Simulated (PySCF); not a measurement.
**C3H6 (propene): r2SCAN/cc-pVDZ**

Aim: the vertical singlet–triplet gap of C3H6 (propene) at r2SCAN/cc-pVDZ, from 2 runs. 

The results are computed with PySCF 2.14.0.

1 further run of the same task is left out (set aside as unsound or not needed). Runs told in other sessions of the task aren't counted.

**Measured values to compare with.**

NIST CCCBDB quotes, for the gas: dipole moment 0.36 D.

The runs below are set against these values where they give the same quantity.

### Step 1. The molecule

C3H6: 9 atoms, total charge 0, spin state singlet. SMILES: `C=CC`. Geometry: relaxed at PBE0-D4/def2-TZVP.

Bond lengths: C1–C2 1.325 Å, C2–C3 1.490 Å, C1–H4 1.086 Å, C1–H5 1.084 Å, C2–H6 1.088 Å, C3–H7 1.095 Å, C3–H8 1.095 Å, C3–H9 1.092 Å. Some angles: C1–C2–C3 125.1°, C1–C2–H6 118.7°, C3–C2–H6 116.2°, C2–C1–H4 121.4°, C2–C1–H5 121.6°, C2–C3–H7 111.0°, C2–C3–H8 111.0°, C2–C3–H9 111.5°, H4–C1–H5 117.0°, H7–C3–H8 106.6°.

### Step 2. The energy at r2SCAN/cc-pVDZ

File job.py:

```python
from pyscf import gto, dft

molecule = gto.M(
    atom='''
C     -2.134257     1.047097    -1.096419
C      0.297821     0.503234    -0.845463
C      1.407657    -1.027255     1.240416
H     -3.523961     0.383047     0.259648
H     -2.826085     2.172807    -2.661112
H      1.619495     1.212259    -2.253120
H      2.384078    -2.693427     0.499455
H      2.816448     0.063117     2.291860
H     -0.041385    -1.661258     2.564925
''',
    spin=0,
    verbose=3,
    max_memory=1860,
    basis='cc-pvdz',
    unit='bohr',
)

mf = dft.RKS(molecule, xc='r2scan')
mf.conv_tol = 1e-10
mf.grids.level = 5
mf.kernel()
if not mf.converged:
    mf = mf.newton().run(mf.mo_coeff, mf.mo_occ)

e_tot = mf.e_tot
print('E(%s) = %.9f' % ('R2SCAN', e_tot))
```

Launch:

```bash
$ OMP_NUM_THREADS=1 python job.py
```

What it wrote:

```text
converged SCF energy = -117.829005175951
E(R2SCAN) = -117.829005176
```

It took 11 s on 1 thread of Intel Xeon 6975P-C (Granite Rapids), shared host; peak memory 0.4 GiB.

### Step 3. The triplet, same level

File run.py:

```python
from pyscf import gto, dft

mol = gto.Mole()
mol.atom = '''
C   -1.129400   0.554100  -0.580200
C    0.157600   0.266300  -0.447400
C    0.744900  -0.543600   0.656400
H   -1.864800   0.202700   0.137400
H   -1.495500   1.149800  -1.408200
H    0.857000   0.641500  -1.192300
H    1.261600  -1.425300   0.264300
H    1.490400   0.033400   1.212800
H   -0.021900  -0.879100   1.357300
'''
mol.spin = 2
mol.max_memory = 1860
mol.verbose = 3
mol.basis = 'cc-pvdz'
mol.build()

mf = dft.UKS(mol)
mf.xc = 'r2scan'
mf.grids.level = 5
mf.conv_tol = 1e-10
mf.kernel()
if not mf.converged:
    mf = mf.newton().run(mf.mo_coeff, mf.mo_occ)

e_tot = mf.e_tot
print('Final energy', e_tot)
```

Launch:

```bash
$ OMP_NUM_THREADS=1 python run.py
```

What it wrote:

```text
WARN: HOMO -0.0859447561037356 >= LUMO -0.320132272201702

WARN: HOMO 0.00327533691717274 >= LUMO -0.0954045772278485

WARN: HOMO -0.0672772668193491 >= LUMO -0.162734490192273

WARN: HOMO -0.0694009450089634 >= LUMO -0.155587125097289

WARN: HOMO -0.070862611848673 >= LUMO -0.155166005515398

WARN: HOMO -0.0703837258607516 >= LUMO -0.154535267947104

WARN: HOMO -0.0706080015406738 >= LUMO -0.154704495107517

WARN: HOMO -0.0705698987842367 >= LUMO -0.154630098280609

WARN: HOMO -0.0705729435388762 >= LUMO -0.154637490069411

WARN: HOMO -0.0705725237891075 >= LUMO -0.154636765985293

WARN: HOMO -0.0705739464529831 >= LUMO -0.15463784063436

WARN: HOMO -0.0705728486082875 >= LUMO -0.154636466915455

converged SCF energy = -117.672052010434  <S^2> = 2.0108561  2S+1 = 3.0072287
Final energy -117.67205201043389
```

It took 24 s on 1 thread of Intel Xeon 6975P-C (Granite Rapids), shared host; peak memory 0.45 GiB.

### Step 4. What came out

At r2SCAN/cc-pVDZ:

```
                                        quantity          value
                           singlet: total energy  -117.82901 Eh
                          singlet: dipole moment         0.45 D
                            singlet: HOMO energy       -6.31 eV
                            singlet: LUMO energy       -0.10 eV
                          singlet: HOMO–LUMO gap        6.21 eV
                           triplet: total energy  -117.67205 Eh
                          triplet: dipole moment         0.32 D
     triplet: HOMO energy (highest over α and β)       -1.92 eV
                                   triplet: ⟨S²⟩          2.011
vertical energy of the triplet above the singlet       4.271 eV
```

What this shows: At this shape the triplet lies 4.27 eV (412 kJ/mol) above the singlet. Mulliken charges (singlet) run from -0.16 on C2 to +0.05 on H7; they depend strongly on the basis. At r2SCAN/cc-pVDZ: The measured dipole moment is 0.36 D (NIST CCCBDB); the computed value is 0.09 D (25 %) too high.
